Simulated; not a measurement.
# Al₂O (triplet): PBE, BLYP, r2SCAN, PBE0, B3LYP over vertical spin and charge gaps and displaced geometries, cc-pVDZ

Aim: run Al₂O (triplet) with these functionals over vertical spin and charge gaps and displaced geometries, and hold them against the top wave-function level at the same points.

Method: cc-pVDZ, all electrons in the functionals; program: unnamed code, Gaussian basis.

Plan: PBE, BLYP, r2SCAN, PBE0, B3LYP, at charge 0, triplet; charge 0, singlet; charge 0, quintet; charge 1, doublet; charge 1, quartet; displaced geometry v1; displaced geometry v2 (not every functional at every point).

40 further runs of the same task are left out: 12 for a known fault of the program, 14 that didn't finish, 14 set aside as unsound or not needed.

## 1. The system

The geometry is a PBE0/def2-TZVP stationary point (not a proven minimum).

3 atoms, charge 0, spin multiplicity 3.

Atoms are counted from 1 here; the program's logs count them from 0.

Bond lengths: Al1–O2 1.699 Å, O2–Al3 1.699 Å. Angles: Al1–O2–Al3 180.0°.

No dispersion term is added. B3LYP takes the VWN-RPA correlation.

The geometry shown and the zero of energy belong to the point charge 0, triplet. The yardstick, RCCSDT(Q), and other wave-function levels (R restricted, U unrestricted, valence and pair active spaces) come from earlier runs.

## 2. PBE, charge 0, triplet

File in.yaml:

```yaml
crystal:
  periodic: [false, false, false]
  atoms:
    - {symbol: Al, position_ang: [0.000000, 0.000000, 1.699100]}
    - {symbol: O, position_ang: [0.000000, 0.000000, 0.000000]}
    - {symbol: Al, position_ang: [0.000000, 0.000000, -1.699100]}
basis:
  gaussian: {orbitals: cc-pVDZ}
magnetization: {spin_polarized: true, initial_magnetization: 2}
hamiltonian: {xc: {name: PBE}}
output: {orbitals: {seedname: orbitals}}
```

Command:

```console
$ dft run in.yaml --threads 1 --pin off --events-out ev --progress --plain --max-ram 2393MiB
```

Standard output, shortened:

```text
Functional definition: PBE
  name "PBE"
  cite "Perdew, Burke & Ernzerhof, Phys. Rev. Lett. 77, 3865 (1996) doi:10.1103/PhysRevLett.77.3865"
  parent pbe
[...]
641 factors; their error is unknown
[...]
mean field -15230.41977376 eV, -559.7076031364 hartree, gradient 1.3e-5 eV, S^2 2.003144; 15 other end points of the search recorded, 0 dependent functions left out
reference -15230.41980448 eV, -559.7076042654 hartree; 18, 16 occupied and 32, 34 virtual orbitals, 641 factors
Total energy: -15230.41980448 eV, -559.7076042654 hartree
```

Wall time 11 s (1 thread of Arm Neoverse V1, shared host).

From the report: ⟨S²⟩ of the determinant 2.003 (pure triplet: 2.00).

## 3. PBE, charge 0, singlet

in.yaml, as its differences from that of step 2:

```diff
@@ -8,3 +8,2 @@
   gaussian: {orbitals: cc-pVDZ}
-magnetization: {spin_polarized: true, initial_magnetization: 2}
 hamiltonian: {xc: {name: PBE}}
```

Same command.

Standard output, shortened:

```text
Functional definition: PBE
  name "PBE"
  cite "Perdew, Burke & Ernzerhof, Phys. Rev. Lett. 77, 3865 (1996) doi:10.1103/PhysRevLett.77.3865"
  parent pbe
[...]
641 factors; their error is unknown
[...]
mean field -15233.26038837 eV, -559.8119937979 hartree, gradient 2.0e-5 eV, S^2 0.000000; 0 other end points of the search recorded, 0 dependent functions left out
reference -15233.26041846 eV, -559.8119949038 hartree; 17, 17 occupied and 33, 33 virtual orbitals, 641 factors
Total energy: -15233.26041846 eV, -559.8119949038 hartree
```

Run time: 0.75 s. Hardware: 1 thread of Arm Neoverse V1, shared host.

From charge 0, triplet: -2.841 eV.

## 4. PBE, charge 0, quintet

in.yaml, as its differences from that of step 3:

```diff
@@ -8,2 +8,3 @@
   gaussian: {orbitals: cc-pVDZ}
+magnetization: {spin_polarized: true, initial_magnetization: 4}
 hamiltonian: {xc: {name: PBE}}
```

Launched as before.

Standard output, shortened:

```text
Functional definition: PBE
  name "PBE"
  cite "Perdew, Burke & Ernzerhof, Phys. Rev. Lett. 77, 3865 (1996) doi:10.1103/PhysRevLett.77.3865"
  parent pbe
[...]
641 factors; their error is unknown
[...]
mean field -15227.48574733 eV, -559.5997796538 hartree, gradient 1.9e-6 eV, S^2 6.010405; 12 other end points of the search recorded, 0 dependent functions left out
reference -15227.48577766 eV, -559.5997807686 hartree; 19, 15 occupied and 31, 35 virtual orbitals, 641 factors
Total energy: -15227.48577766 eV, -559.5997807686 hartree
```

Run time: 11 s. Hardware: 1 thread of Arm Neoverse V1, shared host.

From the report: ⟨S²⟩ of the determinant 6.010 (pure quintet: 6.00).

From charge 0, triplet: +2.934 eV.

## 5. PBE, charge 1, doublet

in.yaml, as its differences from that of step 4:

```diff
@@ -8,3 +8,4 @@
   gaussian: {orbitals: cc-pVDZ}
-magnetization: {spin_polarized: true, initial_magnetization: 4}
+total_charge: 1
+magnetization: {spin_polarized: true, initial_magnetization: 1}
 hamiltonian: {xc: {name: PBE}}
```

Same command.

Standard output, shortened:

```text
Functional definition: PBE
  name "PBE"
  cite "Perdew, Burke & Ernzerhof, Phys. Rev. Lett. 77, 3865 (1996) doi:10.1103/PhysRevLett.77.3865"
  parent pbe
[...]
641 factors; their error is unknown
[...]
mean field -15225.49106740 eV, -559.5264765185 hartree, gradient 6.3e-5 eV, S^2 0.754267; 2 other end points of the search recorded, 0 dependent functions left out
reference -15225.49110118 eV, -559.5264777599 hartree; 17, 16 occupied and 33, 34 virtual orbitals, 641 factors
Total energy: -15225.49110118 eV, -559.5264777599 hartree
```

Run time: 2.7 s. Hardware: 1 thread of Arm Neoverse V1, shared host.

From the report: ⟨S²⟩ of the determinant 0.754 (pure doublet: 0.75).

From charge 0, triplet: +4.929 eV.

## 6. PBE, charge 1, quartet

in.yaml, as its differences from that of step 5:

```diff
@@ -9,3 +9,3 @@
 total_charge: 1
-magnetization: {spin_polarized: true, initial_magnetization: 1}
+magnetization: {spin_polarized: true, initial_magnetization: 3}
 hamiltonian: {xc: {name: PBE}}
```

The command is unchanged.

Standard output, shortened:

```text
Functional definition: PBE
  name "PBE"
  cite "Perdew, Burke & Ernzerhof, Phys. Rev. Lett. 77, 3865 (1996) doi:10.1103/PhysRevLett.77.3865"
  parent pbe
[...]
641 factors; their error is unknown
[...]
mean field -15222.07309217 eV, -559.4008682454 hartree, gradient 3.2e-6 eV, S^2 3.755906; 6 other end points of the search recorded, 0 dependent functions left out
reference -15222.07312870 eV, -559.4008695881 hartree; 18, 15 occupied and 32, 35 virtual orbitals, 641 factors
Total energy: -15222.07312870 eV, -559.4008695881 hartree
```

It took 5 s on 1 thread of Arm Neoverse V1, shared host.

From the report: ⟨S²⟩ of the determinant 3.756 (pure quartet: 3.75).

From charge 0, triplet: +8.347 eV.

## 7. PBE, displaced geometry v1

File in.yaml:

```yaml
crystal:
  periodic: [false, false, false]
  atoms:
    - {symbol: Al, position_ang: [-0.015433, -0.009008, 1.720740]}
    - {symbol: O, position_ang: [-0.016266, -0.025151, 0.010487]}
    - {symbol: Al, position_ang: [0.031698, 0.034159, -1.731227]}
basis:
  gaussian: {orbitals: cc-pVDZ}
magnetization: {spin_polarized: true, initial_magnetization: 2}
hamiltonian: {xc: {name: PBE}}
output: {orbitals: {seedname: orbitals}}
```

The command is unchanged.

Standard output, shortened:

```text
Functional definition: PBE
  name "PBE"
  cite "Perdew, Burke & Ernzerhof, Phys. Rev. Lett. 77, 3865 (1996) doi:10.1103/PhysRevLett.77.3865"
  parent pbe
[...]
641 factors; their error is unknown
[...]
mean field -15230.48590685 eV, -559.7100334827 hartree, gradient 6.7e-6 eV, S^2 2.003249; 13 other end points of the search recorded, 0 dependent functions left out
reference -15230.48593762 eV, -559.7100346133 hartree; 18, 16 occupied and 32, 34 virtual orbitals, 641 factors
Total energy: -15230.48593762 eV, -559.7100346133 hartree
```

Wall time 38 s (1 thread of Arm Neoverse V1, shared host).

From the report: ⟨S²⟩ of the determinant 2.003 (pure triplet: 2.00).

From charge 0, triplet: -0.066 eV.

## 8. PBE, displaced geometry v2

File in.yaml:

```yaml
crystal:
  periodic: [false, false, false]
  atoms:
    - {symbol: Al, position_ang: [0.084376, 0.005225, 1.694098]}
    - {symbol: O, position_ang: [-0.080498, 0.013599, 0.006591]}
    - {symbol: Al, position_ang: [-0.003878, -0.018825, -1.700689]}
basis:
  gaussian: {orbitals: cc-pVDZ}
magnetization: {spin_polarized: true, initial_magnetization: 2}
hamiltonian: {xc: {name: PBE}}
output: {orbitals: {seedname: orbitals}}
```

Launched as before.

Standard output, shortened:

```text
Functional definition: PBE
  name "PBE"
  cite "Perdew, Burke & Ernzerhof, Phys. Rev. Lett. 77, 3865 (1996) doi:10.1103/PhysRevLett.77.3865"
  parent pbe
[...]
641 factors; their error is unknown
[...]
mean field -15230.42552045 eV, -559.7078143232 hartree, gradient 4.3e-6 eV, S^2 2.003085; 14 other end points of the search recorded, 0 dependent functions left out
reference -15230.42555119 eV, -559.7078154530 hartree; 18, 16 occupied and 32, 34 virtual orbitals, 641 factors
Total energy: -15230.42555119 eV, -559.7078154530 hartree
```

Run time: 25 s. Hardware: 1 thread of Arm Neoverse V1, shared host.

From the report: ⟨S²⟩ of the determinant 2.003 (pure triplet: 2.00).

From charge 0, triplet: -0.006 eV.

## 9. BLYP, charge 0, triplet

File in.yaml:

```yaml
crystal:
  periodic: [false, false, false]
  atoms:
    - {symbol: Al, position_ang: [0.000000, 0.000000, 1.699100]}
    - {symbol: O, position_ang: [0.000000, 0.000000, 0.000000]}
    - {symbol: Al, position_ang: [0.000000, 0.000000, -1.699100]}
basis:
  gaussian: {orbitals: cc-pVDZ}
magnetization: {spin_polarized: true, initial_magnetization: 2}
hamiltonian: {xc: {name: BLYP}}
```

Launched as before.

Standard output, shortened:

```text
Functional definition: BLYP
  name "BLYP"
  cite "Becke, Phys. Rev. A 38, 3098 (1988) doi:10.1103/PhysRevA.38.3098"
  cite "Lee, Yang & Parr, Phys. Rev. B 37, 785 (1988) doi:10.1103/PhysRevB.37.785"
[...]
641 factors; their error is unknown
[...]
mean field -15240.04831976 eV, -560.0614456753 hartree, gradient 7.4e-7 eV, S^2 2.003705; 11 other end points of the search recorded, 0 dependent functions left out
reference -15240.04856301 eV, -560.0614546148 hartree; 18, 16 occupied and 32, 34 virtual orbitals, 641 factors
Total energy: -15240.04856301 eV, -560.0614546148 hartree
```

Wall time 12 s (1 thread of Arm Neoverse V1, shared host).

From the report: ⟨S²⟩ of the determinant 2.004 (pure triplet: 2.00).

## 10. BLYP, charge 1, doublet

in.yaml, as its differences from that of step 9:

```diff
@@ -8,3 +8,4 @@
   gaussian: {orbitals: cc-pVDZ}
-magnetization: {spin_polarized: true, initial_magnetization: 2}
+total_charge: 1
+magnetization: {spin_polarized: true, initial_magnetization: 1}
 hamiltonian: {xc: {name: BLYP}}
```

The command is unchanged.

Standard output, shortened:

```text
Functional definition: BLYP
  name "BLYP"
  cite "Becke, Phys. Rev. A 38, 3098 (1988) doi:10.1103/PhysRevA.38.3098"
  cite "Lee, Yang & Parr, Phys. Rev. B 37, 785 (1988) doi:10.1103/PhysRevB.37.785"
[...]
641 factors; their error is unknown
[...]
mean field -15235.38613335 eV, -559.8901134849 hartree, gradient 7.3e-5 eV, S^2 0.753058; 2 other end points of the search recorded, 0 dependent functions left out
reference -15235.38640289 eV, -559.8901233904 hartree; 17, 16 occupied and 33, 34 virtual orbitals, 641 factors
Total energy: -15235.38640289 eV, -559.8901233904 hartree
```

It took 3 s on 1 thread of Arm Neoverse V1, shared host.

From the report: ⟨S²⟩ of the determinant 0.753 (pure doublet: 0.75).

From charge 0, triplet: +4.662 eV.

## 11. r2SCAN, charge 0, triplet

in.yaml, as its differences from that of step 10:

```diff
@@ -8,4 +8,4 @@
   gaussian: {orbitals: cc-pVDZ}
-total_charge: 1
-magnetization: {spin_polarized: true, initial_magnetization: 1}
-hamiltonian: {xc: {name: BLYP}}
+magnetization: {spin_polarized: true, initial_magnetization: 2}
+hamiltonian: {xc: {name: r2SCAN}}
+output: {forces: true}
```

Launched as before.

Standard output:

```text
Functional definition: r2SCAN
  name "r2SCAN"
  cite "Furness, Kaplan, Ning, Perdew & Sun, J. Phys. Chem. Lett. 11, 8208 (2020) doi:10.1021/acs.jpclett.0c02405"
  cite "Furness, Kaplan, Ning, Perdew & Sun, J. Phys. Chem. Lett. 11, 9248 (2020) doi:10.1021/acs.jpclett.0c03077"
  parent r2scan
  parameter k0 = 0.174
  parameter k1 = 0.065
  parameter a1 = 4.9479
  exchange = r2scan_x(k0 = k0, k1 = k1, a1 = a1)
  correlation = r2scan_c
641 factors; their error is unknown
mean field evaluation 1: about -15229.4802 eV, gradient 4.5e1 eV
mean field evaluation 2: about -15115.7637 eV, gradient 1.3e2 eV
mean field evaluation 4: about -15237.3230 eV, gradient 1.2e0 eV
mean field evaluation 8: about -15237.3436 eV, gradient 9.9e-3 eV
mean field evaluation 16: about -15237.2996 eV, gradient 1.6e-4 eV
mean field evaluation 32: about -15237.2996 eV, gradient 3.5e-2 eV
mean field evaluation 64: about -15236.4720 eV, gradient 3.0e-4 eV
mean field evaluation 96: about -15237.2901 eV, gradient 1.7e0 eV
mean field -15237.45077963 eV, -559.9659878365 hartree, gradient 1.6e-5 eV, S^2 2.002891; 13 other end points of the search recorded, 0 dependent functions left out
the calculation of the forces begins
reference -15237.45079352 eV, -559.9659883468 hartree; 18, 16 occupied and 32, 34 virtual orbitals, 641 factors
WARN: the results are in doubt because the forces break the atoms' symmetry
Total energy: -15237.45079352 eV, -559.9659883468 hartree
Atom 0 at     0.000000     0.000000     1.699100 Å, force     0.000000    -0.000000     1.287726 eV/Å
Atom 1 at     0.000000     0.000000     0.000000 Å, force    -0.000000     0.000000    -0.322898 eV/Å
Atom 2 at     0.000000     0.000000    -1.699100 Å, force     0.000000    -0.000000    -0.964828 eV/Å
Dipole moment:     0.000000    -0.000000     0.071877 e Å
In doubt: the forces break the atoms' symmetry
```

It took 29 s on 1 thread of Arm Neoverse V1, shared host.

From the report: ⟨S²⟩ of the determinant 2.003 (pure triplet: 2.00). Mind the lines of doubt at the end of the log.

## 12. r2SCAN, charge 0, singlet

in.yaml, as its differences from that of step 11:

```diff
@@ -8,3 +8,2 @@
   gaussian: {orbitals: cc-pVDZ}
-magnetization: {spin_polarized: true, initial_magnetization: 2}
 hamiltonian: {xc: {name: r2SCAN}}
```

Launched as before.

Standard output, shortened:

```text
Functional definition: r2SCAN
  name "r2SCAN"
  cite "Furness, Kaplan, Ning, Perdew & Sun, J. Phys. Chem. Lett. 11, 8208 (2020) doi:10.1021/acs.jpclett.0c02405"
  cite "Furness, Kaplan, Ning, Perdew & Sun, J. Phys. Chem. Lett. 11, 9248 (2020) doi:10.1021/acs.jpclett.0c03077"
  parent r2scan
[...]
641 factors; their error is unknown
[...]
reference -15240.17457925 eV, -560.0660856261 hartree; 17, 17 occupied and 33, 33 virtual orbitals, 641 factors
Total energy: -15240.17457925 eV, -560.0660856261 hartree
Atom 0 at     0.000000     0.000000     1.699100 Å, force     0.000000    -0.000000     1.243401 eV/Å
Atom 1 at     0.000000     0.000000     0.000000 Å, force    -0.000000     0.000000     0.000000 eV/Å
Atom 2 at     0.000000     0.000000    -1.699100 Å, force     0.000000    -0.000000    -1.243401 eV/Å
Dipole moment:     0.000000    -0.000000     0.000000 e Å
```

It took 2.5 s on 1 thread of Arm Neoverse V1, shared host.

From charge 0, triplet: -2.724 eV.

## 13. r2SCAN, charge 0, quintet

in.yaml, as its differences from that of step 12:

```diff
@@ -8,2 +8,3 @@
   gaussian: {orbitals: cc-pVDZ}
+magnetization: {spin_polarized: true, initial_magnetization: 4}
 hamiltonian: {xc: {name: r2SCAN}}
```

Same command.

Standard output:

```text
Functional definition: r2SCAN
  name "r2SCAN"
  cite "Furness, Kaplan, Ning, Perdew & Sun, J. Phys. Chem. Lett. 11, 8208 (2020) doi:10.1021/acs.jpclett.0c02405"
  cite "Furness, Kaplan, Ning, Perdew & Sun, J. Phys. Chem. Lett. 11, 9248 (2020) doi:10.1021/acs.jpclett.0c03077"
  parent r2scan
  parameter k0 = 0.174
  parameter k1 = 0.065
  parameter a1 = 4.9479
  exchange = r2scan_x(k0 = k0, k1 = k1, a1 = a1)
  correlation = r2scan_c
641 factors; their error is unknown
mean field evaluation 1: about -15227.2527 eV, gradient 4.3e1 eV
mean field evaluation 2: about -15106.4725 eV, gradient 1.3e2 eV
mean field evaluation 4: about -15234.8635 eV, gradient 1.0e0 eV
mean field evaluation 8: about -15234.8273 eV, gradient 4.5e-2 eV
mean field evaluation 16: about -15234.8274 eV, gradient 9.0e-5 eV
mean field evaluation 32: about -15234.3465 eV, gradient 1.0e-1 eV
mean field evaluation 64: about -15234.2472 eV, gradient 4.4e0 eV
mean field -15234.82737028 eV, -559.8695793211 hartree, gradient 8.7e-6 eV, S^2 6.017576; 11 other end points of the search recorded, 0 dependent functions left out
the calculation of the forces begins
reference -15234.82738659 eV, -559.8695799204 hartree; 19, 15 occupied and 31, 35 virtual orbitals, 641 factors
Total energy: -15234.82738659 eV, -559.8695799204 hartree
Atom 0 at     0.000000     0.000000     1.699100 Å, force     0.000000     0.000000     0.791546 eV/Å
Atom 1 at     0.000000     0.000000     0.000000 Å, force    -0.000000    -0.000000     0.000000 eV/Å
Atom 2 at     0.000000     0.000000    -1.699100 Å, force    -0.000000     0.000000    -0.791546 eV/Å
Dipole moment:     0.000000    -0.000000     0.000000 e Å
```

Wall time 26 s (1 thread of Arm Neoverse V1, shared host).

From the report: ⟨S²⟩ of the determinant 6.018 (pure quintet: 6.00).

From charge 0, triplet: +2.623 eV.

## 14. r2SCAN, charge 1, doublet

in.yaml, as its differences from that of step 13:

```diff
@@ -8,3 +8,4 @@
   gaussian: {orbitals: cc-pVDZ}
-magnetization: {spin_polarized: true, initial_magnetization: 4}
+total_charge: 1
+magnetization: {spin_polarized: true, initial_magnetization: 1}
 hamiltonian: {xc: {name: r2SCAN}}
```

Same command.

Standard output:

```text
Functional definition: r2SCAN
  name "r2SCAN"
  cite "Furness, Kaplan, Ning, Perdew & Sun, J. Phys. Chem. Lett. 11, 8208 (2020) doi:10.1021/acs.jpclett.0c02405"
  cite "Furness, Kaplan, Ning, Perdew & Sun, J. Phys. Chem. Lett. 11, 9248 (2020) doi:10.1021/acs.jpclett.0c03077"
  parent r2scan
  parameter k0 = 0.174
  parameter k1 = 0.065
  parameter a1 = 4.9479
  exchange = r2scan_x(k0 = k0, k1 = k1, a1 = a1)
  correlation = r2scan_c
641 factors; their error is unknown
mean field evaluation 1: about -15207.2219 eV, gradient 7.9e1 eV
mean field evaluation 2: about -15009.7251 eV, gradient 1.3e2 eV
mean field evaluation 4: about -15232.2436 eV, gradient 6.9e0 eV
mean field evaluation 8: about -15232.4074 eV, gradient 1.1e-1 eV
mean field evaluation 16: about -15232.3640 eV, gradient 2.9e-5 eV
mean field -15232.36402332 eV, -559.7790529897 hartree, gradient 1.1e-5 eV, S^2 0.759689; 2 other end points of the search recorded, 0 dependent functions left out
the calculation of the forces begins
reference -15232.36403812 eV, -559.7790535337 hartree; 17, 16 occupied and 33, 34 virtual orbitals, 641 factors
Total energy: -15232.36403812 eV, -559.7790535337 hartree
Atom 0 at     0.000000     0.000000     1.699100 Å, force     0.000000    -0.000000     1.055738 eV/Å
Atom 1 at     0.000000     0.000000     0.000000 Å, force    -0.000000     0.000000    -0.000000 eV/Å
Atom 2 at     0.000000     0.000000    -1.699100 Å, force     0.000000    -0.000000    -1.055738 eV/Å
Dipole moment:     0.000000    -0.000000     0.000000 e Å
```

Wall time 9 s (1 thread of Arm Neoverse V1, shared host).

From the report: ⟨S²⟩ of the determinant 0.760 (pure doublet: 0.75).

From charge 0, triplet: +5.087 eV.

## 15. r2SCAN, charge 1, quartet

in.yaml, as its differences from that of step 14:

```diff
@@ -9,3 +9,3 @@
 total_charge: 1
-magnetization: {spin_polarized: true, initial_magnetization: 1}
+magnetization: {spin_polarized: true, initial_magnetization: 3}
 hamiltonian: {xc: {name: r2SCAN}}
```

Launched as before.

Standard output:

```text
Functional definition: r2SCAN
  name "r2SCAN"
  cite "Furness, Kaplan, Ning, Perdew & Sun, J. Phys. Chem. Lett. 11, 8208 (2020) doi:10.1021/acs.jpclett.0c02405"
  cite "Furness, Kaplan, Ning, Perdew & Sun, J. Phys. Chem. Lett. 11, 9248 (2020) doi:10.1021/acs.jpclett.0c03077"
  parent r2scan
  parameter k0 = 0.174
  parameter k1 = 0.065
  parameter a1 = 4.9479
  exchange = r2scan_x(k0 = k0, k1 = k1, a1 = a1)
  correlation = r2scan_c
641 factors; their error is unknown
mean field evaluation 1: about -15203.4046 eV, gradient 7.9e1 eV
mean field evaluation 2: about -15001.7055 eV, gradient 1.3e2 eV
mean field evaluation 4: about -15228.9010 eV, gradient 1.2e1 eV
mean field evaluation 8: about -15229.4451 eV, gradient 1.5e-1 eV
mean field evaluation 16: about -15229.3990 eV, gradient 1.2e-4 eV
mean field evaluation 32: about -15229.4009 eV, gradient 4.9e-2 eV
mean field -15229.39899959 eV, -559.6700903775 hartree, gradient 8.2e-6 eV, S^2 3.760202; 5 other end points of the search recorded, 0 dependent functions left out
the calculation of the forces begins
reference -15229.39901806 eV, -559.6700910563 hartree; 18, 15 occupied and 32, 35 virtual orbitals, 641 factors
Total energy: -15229.39901806 eV, -559.6700910563 hartree
Atom 0 at     0.000000     0.000000     1.699100 Å, force     0.000000     0.000000     0.496448 eV/Å
Atom 1 at     0.000000     0.000000     0.000000 Å, force    -0.000000    -0.000000     0.000000 eV/Å
Atom 2 at     0.000000     0.000000    -1.699100 Å, force     0.000000     0.000000    -0.496448 eV/Å
Dipole moment:     0.000000    -0.000000     0.000000 e Å
```

It took 14 s on 1 thread of Arm Neoverse V1, shared host.

From the report: ⟨S²⟩ of the determinant 3.760 (pure quartet: 3.75).

From charge 0, triplet: +8.052 eV.

(Continued in part 2 of 3.)
